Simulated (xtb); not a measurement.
xtb input (GFN2-xTB):

```bash
xtb mol.xyz --gfn 2 --ohess tight --chrg 1 --uhf 1
```
mol.xyz:
```
4

P     -0.01895035     0.02637697     0.57826396
H     -0.03902196     1.23793205    -0.21555008
H      1.04289232    -0.59956218    -0.21189711
H     -1.03261560    -0.63786769    -0.19801607
```

Output:

```
-----------------------------------------------------------
     |                   =====================                   |
     |                           x T B                           |
     |                   =====================                   |
     |                         S. Grimme                         |
     |          Mulliken Center for Theoretical Chemistry        |
     |                    University of Bonn                     |
      -----------------------------------------------------------

   xtb is free software: you can redistribute it and/or modify it under
   the terms of the GNU Lesser General Public License as published by
   the Free Software Foundation, either version 3 of the License, or
   (at your option) any later version.

   xtb is distributed in the hope that it will be useful,
   but WITHOUT ANY WARRANTY; without even the implied warranty of
   MERCHANTABILITY or FITNESS FOR A PARTICULAR PURPOSE.  See the
   GNU Lesser General Public License for more details.

   Cite this work as:
   * C. Bannwarth, E. Caldeweyher, S. Ehlert, A. Hansen, P. Pracht,
     J. Seibert, S. Spicher, S. Grimme, WIREs Comput. Mol. Sci., 2020, 11,
     e01493. DOI: 10.1002/wcms.1493

   for GFN2-xTB:
   * C. Bannwarth, S. Ehlert and S. Grimme., J. Chem. Theory Comput., 2019,
     15, 1652-1671. DOI: 10.1021/acs.jctc.8b01176
   for GFN1-xTB:
   * S. Grimme, C. Bannwarth, P. Shushkov, J. Chem. Theory Comput., 2017,
     13, 1989-2009. DOI: 10.1021/acs.jctc.7b00118
   for GFN0-xTB:
   * P. Pracht, E. Caldeweyher, S. Ehlert, S. Grimme, ChemRxiv, 2019, preprint.
     DOI: 10.26434/chemrxiv.8326202.v1
   for GFN-FF:
   * S. Spicher and S. Grimme, Angew. Chem. Int. Ed., 2020, 59, 15665-15673.
     DOI: 10.1002/anie.202004239

   for ALPB and GBSA implicit solvation:
   * S. Ehlert, M. Stahn, S. Spicher, S. Grimme, J. Chem. Theory Comput.,
     2021, 17, 4250-4261. DOI: 10.1021/acs.jctc.1c00471

   for ddCOSMO and CPCM-X implicit solvation:
   * M. Stahn, S. Ehlert, S. Grimme, J. Phys. Chem. A,
     2023, XX, XXXX-XXXX. DOI: 10.1021/acs.jpca.3c04382

   for DFT-D4:
   * E. Caldeweyher, C. Bannwarth and S. Grimme, J. Chem. Phys., 2017,
     147, 034112. DOI: 10.1063/1.4993215
   * E. Caldeweyher, S. Ehlert, A. Hansen, H. Neugebauer, S. Spicher,
     C. Bannwarth and S. Grimme, J. Chem. Phys., 2019, 150, 154122.
     DOI: 10.1063/1.5090222
   * E. Caldeweyher, J.-M. Mewes, S. Ehlert and S. Grimme, Phys. Chem. Chem. Phys.
     2020, 22, 8499-8512. DOI: 10.1039/D0CP00502A

   for sTDA-xTB:
   * S. Grimme and C. Bannwarth, J. Chem. Phys., 2016, 145, 054103.
     DOI: 10.1063/1.4959605

   in the mass-spec context:
   * V. Asgeirsson, C. Bauer and S. Grimme, Chem. Sci., 2017, 8, 4879.
[...]
It seems to be the C3v point group
   full:       -0.023       0.013      -0.021       0.085
molecular quadrupole (traceless):
                xx          xy          yy          xz          yz          zz
 q only:        0.812      -0.000       0.811      -0.017      -0.017      -1.623
  q+dip:        1.341       0.000       1.339      -0.020      -0.032      -2.681
   full:        0.866      -0.000       0.865      -0.013      -0.021      -1.731

           -------------------------------------------------
          |                Geometry Summary                 |
           -------------------------------------------------

      molecular mass/u    :       33.9975843
   center of mass at/Å    :       -0.0107782       0.0084612       0.2158611
  moments of inertia/u·Å² :        0.3056456E+01   0.3057239E+01   0.5460164E+01
rotational constants/cm⁻¹ :        0.5515418E+01   0.5514005E+01   0.3087386E+01

 * 3 selected distances

     #   Z          #   Z                                           value/Å
     1  15 P        2   1 H                                       1.3871834 (min)
     1  15 P        3   1 H                                       1.3872100
     1  15 P        4   1 H                                       1.3872127 (max)

 * 1 distinct bonds (by element types)

   Z      Z             #   av. dist./Å        max./Å        min./Å
   1 H   15 P           3     1.3872020     1.3872127     1.3871834

           -------------------------------------------------
          |               Frequency Printout                |
           -------------------------------------------------
 projected vibrational frequencies (cm⁻¹)
eigval :       -0.00    -0.00     0.00     0.00     0.00     0.00
eigval :      630.53   822.64   822.83  2284.71  2405.45  2405.61
 reduced masses (amu)
   1:  2.51   2: 22.88   3: 25.19   4: 25.67   5:  9.44   6:  2.83   7:  3.56   8:  2.05
   9:  2.05  10:  1.13  11:  2.35  12:  2.35
 IR intensities (km·mol⁻¹)
   1: 17.54   2: 25.37   3: 30.24   4: 29.32   5:  2.69   6: 14.00   7: 65.71   8: 12.40
   9: 12.41  10:  7.52  11:  3.95  12:  3.95
 Raman intensities (Ä⁴*amu⁻¹)
   1:  0.00   2:  0.00   3:  0.00   4:  0.00   5:  0.00   6:  0.00   7:  0.00   8:  0.00
   9:  0.00  10:  0.00  11:  0.00  12:  0.00
 output can be read by thermo (or use thermo option).
 writing <g98.out> molden fake output.
 recommended (thermochemical) frequency scaling factor: 1.0
           -------------------------------------------------
          |             Thermodynamic Functions             |
           -------------------------------------------------

c3v symmetry found (for desy threshold:  0.10E+00) used in thermo

          ...................................................
          :                      SETUP                      :
          :.................................................:
          :  # frequencies                           6      :
          :  # imaginary freq.                       0      :
          :  linear?                             false      :
          :  only rotor calc.                    false      :
          :  symmetry                              c3v      :
          :  rotational number                       3      :
          :  scaling factor                  1.0000000      :
          :  rotor cutoff                   50.0000000 cm⁻¹ :
          :  imag. cutoff                  -20.0000000 cm⁻¹ :
          :.................................................:

    mode    ω/cm⁻¹     T·S(HO)/kcal·mol⁻¹    T·S(FR)/kcal·mol⁻¹   T·S(vib)
   ------------------------------------------------------------------------
   ------------------------------------------------------------------------

   temp. (K)  partition function   enthalpy   heat capacity  entropy
                                   cal/mol     cal/K/mol   cal/K/mol   J/K/mol
 298.15  VIB   1.09                  181.021      2.205      0.780
         ROT   182.                  888.752      2.981     13.321
         INT   198.                 1069.773      5.186     14.101
         TR   0.192E+27             1481.254      4.968     36.486
Note: The following floating-point exceptions are signalling: IEEE_DENORMAL
normal termination of xtb
         TOT                        2551.0271    10.1537    50.5870   211.6559

       T/K    H(0)-H(T)+PV         H(T)/Eh          T*S/Eh         G(T)/Eh
   ------------------------------------------------------------------------
    298.15    0.406532E-02    0.254158E-01    0.240355E-01    0.138025E-02
   ------------------------------------------------------------------------

         :::::::::::::::::::::::::::::::::::::::::::::::::::::
         ::                  THERMODYNAMIC                  ::
         :::::::::::::::::::::::::::::::::::::::::::::::::::::
         :: total free energy          -3.505596351754 Eh   ::
         ::.................................................::
         :: total energy               -3.506976606119 Eh   ::
         :: zero point energy           0.021350440263 Eh   ::
         :: G(RRHO) w/o ZPVE           -0.019970185898 Eh   ::
         :: G(RRHO) contrib.            0.001380254365 Eh   ::
         :::::::::::::::::::::::::::::::::::::::::::::::::::::

optimized geometry written to: xtbopt.xyz

           -------------------------------------------------
          | TOTAL ENERGY               -3.506976606119 Eh   |
          | TOTAL ENTHALPY             -3.481560845374 Eh   |
          | TOTAL FREE ENERGY          -3.505596351754 Eh   |
          | GRADIENT NORM               0.000058871852 Eh/α |
          | HOMO-LUMO GAP               5.726100991568 eV   |
           -------------------------------------------------

------------------------------------------------------------------------
------------------------------------------------------------------------
 total:
 SCF:
 ANC optimizer:
 analytical hessian:
```
